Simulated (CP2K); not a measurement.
# C4H6 (Bicyclo[1.1.0]butane) at PBE/TZV2P-MOLOPT-PBE-GTH (core potential)

What is the energy change on altering one bond length of C4H6 (Bicyclo[1.1.0]butane) at PBE/TZV2P-MOLOPT-PBE-GTH (core potential)? 

Program for the calculation: CP2K 2026.2.

1 further run of the same task is left out (set aside as unsound or not needed).

**The experiment to reproduce.**

From NIST CCCBDB, for the gas: dipole moment 0.68 D.

The runs below are set against these values where they give the same quantity.

### Step 1. The system as given

C4H6 has 10 atoms, charge 0, and is taken as a singlet. SMILES: `C1C2CC12`. The coordinates come from a PBE0-D4/def2-TZVP relaxation.

Bond lengths: C1–C2 1.489 Å, C2–C3 1.489 Å, C1–C4 1.489 Å, C2–C4 1.478 Å, C3–C4 1.489 Å, C1–H5 1.086 Å, C1–H6 1.091 Å, C2–H7 1.078 Å, C3–H8 1.091 Å, C3–H9 1.086 Å, C4–H10 1.078 Å. Some angles: C1–C2–C3 98.3°, C1–C2–C4 60.3°, C3–C2–C4 60.3°, C2–C1–C4 59.5°, C2–C3–C4 59.5°, C1–C4–C2 60.3°, C1–C4–C3 98.3°, C2–C4–C3 60.3°, C1–C2–H7 130.1°, C3–C2–H7 130.1°.

### Step 2. A single-point energy at PBE/TZV2P-MOLOPT-PBE-GTH (core potential)

File calc.inp:

```
&FORCE_EVAL
   METHOD QS
   &DFT
      BASIS_SET_FILE_NAME BASIS_MOLOPT_UZH
      POTENTIAL_FILE_NAME POTENTIAL_UZH
      &QS
         METHOD GPW
         EPS_DEFAULT 1.0E-10
      &END
      &MGRID
         CUTOFF 400
         REL_CUTOFF 50
         NGRIDS 4
      &END
      &POISSON
         PERIODIC NONE
         POISSON_SOLVER MULTIPOLE
      &END
      &SCF
         SCF_GUESS ATOMIC
         EPS_SCF 1.0E-06
         MAX_SCF 40
         &OT
            MINIMIZER DIIS
            PRECONDITIONER FULL_ALL
         &END
         &OUTER_SCF
            EPS_SCF 1.0E-06
            MAX_SCF 10
         &END
      &END
      &XC
         &XC_FUNCTIONAL PBE
         &END
      &END
      &PRINT
         &MOMENTS
            PERIODIC F
            REFERENCE COM
            MAX_MOMENT 1
         &END
         &MO_CUBES
            NLUMO 5
            NHOMO -1
            WRITE_CUBE F
         &END
         &HIRSHFELD OFF
         &END
      &END
   &END
   &SUBSYS
      ! vacuum box
      &CELL
         ABC 9.7 10.1 10.4
         PERIODIC NONE
      &END
      &COORD
         C     -0.500360     0.926240    -0.506260
         C     -0.480080    -0.553570    -0.339790
         C      0.234320    -0.614330     0.965540
         C      0.762290     0.222750    -0.147350
         H     -0.581140     1.306650    -1.520300
         H     -0.999060     1.537560     0.247130
         H     -0.700790    -1.335320    -1.047900
         H     -0.206710    -0.123920     1.834450
         H      0.771970    -1.530770     1.190450
         H      1.699560     0.164700    -0.675970
      &END
      &TOPOLOGY
         &CENTER_COORDINATES
         &END
      &END
      &KIND C
         BASIS_SET TZV2P-MOLOPT-PBE-GTH-q4
         POTENTIAL GTH-PBE-q4
      &END
      &KIND H
         BASIS_SET TZV2P-MOLOPT-PBE-GTH-q1
         POTENTIAL GTH-PBE-q1
      &END
   &END
&END
&GLOBAL
   PROJECT calc
   RUN_TYPE ENERGY
   PRINT_LEVEL MEDIUM
&END
```

Launch:

```
$ OMP_NUM_THREADS=1 cp2k.psmp -i calc.inp > calc.out 2>&1
```

Standard output:

```text
CP2K| version string:                                       CP2K version 2026.2
[...]
 GLOBAL| Method name                                                        CP2K
[...]
 GLOBAL| Run type                                                         ENERGY
[...]
 DFT| Spin restricted Kohn-Sham (RKS) calculation                            RKS
 DFT| Multiplicity                                                             1
[...]
 DFT| Charge                                                                   0
[...]
 FUNCTIONAL| PBE:
 QS| Method:                                                                 GPW
[...]
 QS| Density cutoff [a.u.]:                                                200.0
[...]
 QS| Relative density cutoff [a.u.]:                                        25.0
[...]
                             - Atoms:                                         10
[...]
                             - Spherical basis functions:                    200
[...]
 Number of electrons:                                                         22
[...]
     1 OT DIIS     0.15E+00    0.9     0.13469268       -23.6226355202 -2.36E+01
[...]
    22 OT DIIS     0.15E+00    1.0     0.00000099       -26.2338541614 -1.77E-10
  *** SCF run converged in    22 steps ***
[...]
  Overlap energy of the core charge distribution:               0.00000236494699
  Self energy of the core charge distribution:                -61.76468555576952
  Core Hamiltonian energy:                                     19.83873430118995
  Hartree energy:                                              24.85263091228795
  Exchange-correlation energy:                                 -9.16053618402998
  Total energy:                                               -26.23385416137461
[...]
                     Mulliken Population Analysis
 #  Atom  Element  Kind  Atomic population                           Net charge
       1     C        1          3.982015                              0.017985
       2     C        1          3.838311                              0.161689
       3     C        1          3.981351                              0.018649
       4     C        1          3.837344                              0.162656
       5     H        2          1.065462                             -0.065462
       6     H        2          1.056529                             -0.056529
       7     H        2          1.058410                             -0.058410
       8     H        2          1.056700                             -0.056700
       9     H        2          1.065455                             -0.065455
      10     H        2          1.058423                             -0.058423
 # Total charge                             22.000000                 -0.000000
[...]
  Dipole moment [Debye]
    X=  0.3154177E+00 Y= -0.3651373E+00 Z= -0.5332561E+00  Total=      0.7191492
[...]
 HOMO - LUMO gap [eV] :    7.208507
 ENERGY| Total FORCE_EVAL ( QS ) energy [hartree]            -26.233854161374609
[...]
```

Run time: 24 s. Hardware: 1 thread of Arm Neoverse V2, shared host; peak memory 0.78 GiB.

### Step 3. The distorted shape, same level

File gas.inp:

```
&GLOBAL
    PROJECT_NAME gas
    RUN_TYPE ENERGY
    PRINT_LEVEL MEDIUM
&END GLOBAL

&FORCE_EVAL
    METHOD Quickstep
    &DFT
        BASIS_SET_FILE_NAME BASIS_MOLOPT_UZH
        POTENTIAL_FILE_NAME POTENTIAL_UZH
        &QS
            METHOD GPW
            EPS_DEFAULT 1.0E-10
        &END QS
        # plane-wave cutoff in Ry
        &MGRID
            CUTOFF 400
            REL_CUTOFF 50
            NGRIDS 4
        &END MGRID
        &POISSON
            PERIODIC NONE
            POISSON_SOLVER MULTIPOLE
        &END POISSON
        &SCF
            SCF_GUESS ATOMIC
            EPS_SCF 1.0E-06
            MAX_SCF 80
            ADDED_MOS 10
            &DIAGONALIZATION
                ALGORITHM STANDARD
            &END DIAGONALIZATION
            &MIXING
                METHOD PULAY_MIXING
                ALPHA 0.3
                NBUFFER 8
            &END MIXING
        &END SCF
        &XC
            &XC_FUNCTIONAL PBE
            &END XC_FUNCTIONAL
        &END XC
        # extra output
        &PRINT
            &MOMENTS
                PERIODIC F
                REFERENCE COM
                MAX_MOMENT 1
            &END MOMENTS
            &MO ON
                ENERGIES T
                OCCUPATION_NUMBERS T
                NDIGITS 6
                &EACH
                    QS_SCF 0
                &END EACH
                ADD_LAST NUMERIC
            &END MO
            &HIRSHFELD OFF
            &END HIRSHFELD
        &END PRINT
    &END DFT
    # atoms, cell and kinds
    &SUBSYS
        # box in angstrom
        &CELL
            ABC 9.7 10.1 11.2
            PERIODIC NONE
        &END CELL
        &COORD
            C      3.999390     5.936136     5.342282
            C      4.019670     4.456326     5.508752
            C      4.734070     4.395566     6.814082
            C      5.262040     5.232645     5.701192
            H      3.853986     6.620874     3.517008
            H      3.500690     6.547456     6.095672
            H      3.798960     3.674576     4.800642
            H      4.293040     4.885976     7.682992
            H      5.271720     3.479126     7.038992
            H      6.199310     5.174596     5.172572
        &END COORD
        &KIND C
            BASIS_SET TZV2P-MOLOPT-PBE-GTH-q4
            POTENTIAL GTH-PBE-q4
        &END KIND
        &KIND H
            BASIS_SET TZV2P-MOLOPT-PBE-GTH-q1
            POTENTIAL GTH-PBE-q1
        &END KIND
    &END SUBSYS
&END FORCE_EVAL
```

Launch:

```
$ OMP_NUM_THREADS=1 cp2k.psmp -i gas.inp > gas.out 2>&1
```

Standard output, shortened:

```text
CP2K| version string:                                       CP2K version 2026.2
[...]
 GLOBAL| Method name                                                        CP2K
[...]
 GLOBAL| Run type                                                         ENERGY
[...]
 DFT| Spin restricted Kohn-Sham (RKS) calculation                            RKS
 DFT| Multiplicity                                                             1
[...]
 DFT| Charge                                                                   0
[...]
 FUNCTIONAL| PBE:
 QS| Method:                                                                 GPW
[...]
 QS| Density cutoff [a.u.]:                                                200.0
[...]
 QS| Relative density cutoff [a.u.]:                                        25.0
[...]
                             - Atoms:                                         10
[...]
                             - Spherical basis functions:                    200
[...]
 Number of electrons:                                                         22
[...]
     1 NoMix/Diag. 0.30E+00    1.0     0.70016757       -25.8281470473 -2.58E+01
[...]
    21 Pulay/Diag. 0.30E+00    1.3     0.00000086       -26.1131058232  1.45E-06
  *** SCF run converged in    21 steps ***
[...]
  Overlap energy of the core charge distribution:               0.00000200740390
  Self energy of the core charge distribution:                -61.76468555576952
  Core Hamiltonian energy:                                     19.45940328993003
  Hartree energy:                                              25.18023231116713
  Exchange-correlation energy:                                 -8.98805787590532
  Total energy:                                               -26.11310582317378
[...]
                     Mulliken Population Analysis
 #  Atom  Element  Kind  Atomic population                           Net charge
       1     C        1          4.024102                             -0.024102
       2     C        1          3.866765                              0.133235
       3     C        1          3.980905                              0.019095
       4     C        1          3.866260                              0.133740
[...]
  Dipole moment [Debye]
    X=  0.5686841E+00 Y= -0.1024924E+01 Z=  0.4916152E+00  Total=      1.2710451
 ENERGY| Total FORCE_EVAL ( QS ) energy [hartree]            -26.113105823173775
[...]
```

Wall time 27 s (1 thread of Arm Neoverse V2, shared host); peak memory 1.4 GiB.

### Step 4. Summary of results

At PBE/TZV2P-MOLOPT-PBE-GTH (core potential):

```
                                                         quantity         value
                                        first shape: total energy  -26.23385 Eh
                                       first shape: dipole moment        0.72 D
                                         first shape: HOMO energy      -5.80 eV
                                         first shape: LUMO energy       1.40 eV
                                       first shape: HOMO–LUMO gap       7.21 eV
                                    distorted shape: total energy  -26.11311 Eh
                                   distorted shape: dipole moment        1.27 D
                                     distorted shape: HOMO energy      -6.04 eV
                                     distorted shape: LUMO energy      -2.58 eV
                                   distorted shape: HOMO–LUMO gap       3.45 eV
energy change with the C1–H5 bond stretched from 1.086 to 1.955 Å      3.286 eV
```

**Reading.** One bond (distorted shape) is far stretched, which a spin-restricted single reference describes badly; a broken-symmetry solution may lie lower. With the C1–H5 bond stretched from 1.086 to 1.955 Å the energy rises by 3.29 eV (317 kJ/mol). The first shape isn't relaxed at this level, so the change isn't measured from a minimum. A restricted reference can't describe the breaking bond well at this length. Experiment gives 0.68 D for the dipole moment (NIST CCCBDB), so the computed value is 0.04 D (6 %) too high.
